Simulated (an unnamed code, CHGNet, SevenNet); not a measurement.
Ladder of methods for the elastic constant C12 of rock-salt SnTe (cubic form, which distorts at low temperature)

Reference value: 2.1 GPa (measured, temperature not stated, no zero-point or thermal correction; as tabulated in Oses et al. (2018), arXiv:1811.08464).

```csv
level (code),value (GPa),cell (Å³/atom)
CHGNet 0.3.0,30.5,33.01
SevenNet-0,11.2,32.91
SevenNet-l3i5,4.93,32.96
LDA (unnamed code),2.17,30.30
PBE (unnamed code),3.16,32.93
PBEsol (unnamed code),[?],31.08
r²SCAN (unnamed code),[?],32.33
```

### Question
What belongs in the gaps?

### Answer

- PBEsol (unnamed code), value (GPa): 1.88
- r²SCAN (unnamed code), value (GPa): 2.73

Differences against the reference: CHGNet 0.3.0 +1352 %, SevenNet-0 +433 %, SevenNet-l3i5 +135 %, LDA +3.3 %, PBE +50 %, PBEsol -10.5 %, r²SCAN +30 %.

The reference's temperature isn't stated, so close values are not ranked against it. Off by more than 25 %, or 35 % on the side where a correction would as a rule narrow the miss (bounds picked here): CHGNet 0.3.0 (+1352 %), SevenNet-0 (+433 %), SevenNet-l3i5 (+135 %), PBE (+50 %).

The reference isn't brought to a static lattice, while the calculations are for one, so the differences are not the levels' errors alone.  LDA, PBE, PBEsol, r²SCAN: symmetry holds this phase in the static calculation, where it need not be a minimum. PBE: the solid has no gap at this level, which affects its response. Each level is taken at its own relaxed cell. Cutoffs differ between the levels. The unnamed code's density-functional and Hartree–Fock values are scalar-relativistic unless marked +SOC, with PAW data made under PBE.

Machine-learned potentials (CHGNet 0.3.0, SevenNet-0, SevenNet-l3i5) are trained on DFT data: a solid inside that data is no test of them.

Differences are worked out from the printed values.
